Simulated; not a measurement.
According to plane-wave PAW PBE+D3(BJ), WSe2 in the hexagonal phase (P6_3/mmc; W on 2d, Se on 4f) relaxes to a = 3.279 Å, c = 12.786 Å. W has 6 nearest neighbours from 2.53 Å (trigonal prismatic); Se has 3 nearest neighbours from 2.53 Å (trigonal pyramidal). Its formation energy from the elements is -561 meV/atom, with no fitted shifts.

It is gapped at this level: 0.87 eV (indirect). The valence maximum lies at Γ and the conduction minimum on the K–Γ line, 46 % of the way from K (6 equivalent valleys). HSE06 on the same cell gives 1.32 eV. Gap from PBE+D3(BJ) with spin–orbit coupling: 0.79 eV. Electrons at the band edge weigh 0.40, 0.44, 0.51 mₑ (principal values). The hole mass is 0.70, 0.70, 1.3 mₑ (principal values).

An equation-of-state fit gives a bulk modulus of 47.3 GPa. The relaxed-ion elastic constants in GPa are C11 = 202, C12 = 37.0, C13 = 12.9, C33 = 67.6, C44 = 23.2. The elastic constants imply a Debye temperature near 263 K. Perturbation theory gives ε∞ = 15.5 (xx = yy), 8.16 (zz). Letting the ions move raises it to ε0 = 15.8 (xx = yy), 8.24 (zz). Born charges are W -1.11, Se +0.55 e. The phonon dispersion is stable (no imaginary branch). Without the LO–TO term the highest mode at Γ lies at 306 cm^-1. Bader charges are W +1.07, Se -0.54 e.

Measured, for comparison: gap (eV) 1.20 [bulk 2H; room temperature; as given in Carlos M. O. Bastos, Rafael Besse, Juarez L. F. Da Silva et al., Physical Review Materials (2019), arXiv:1903.08112] against 0.87 (0.79 with spin–orbit coupling); HSE06 1.32; a (Å) 3.282 [room temperature; 300 K; as given in arXiv:1605.07067] against 3.279; c (Å) 12.960 [room temperature; 300 K; as given in arXiv:1605.07067] against 12.786. The calculation is for a static lattice.

Symmetry was held in the PBE+D3(BJ) relaxation. The run is not spin-polarised. The references are the lowest solids computed at this level, not always the standard phases. Spin–orbit coupling is left out wherever it is not named.

Potentials: the later of the program's two PAW sets.
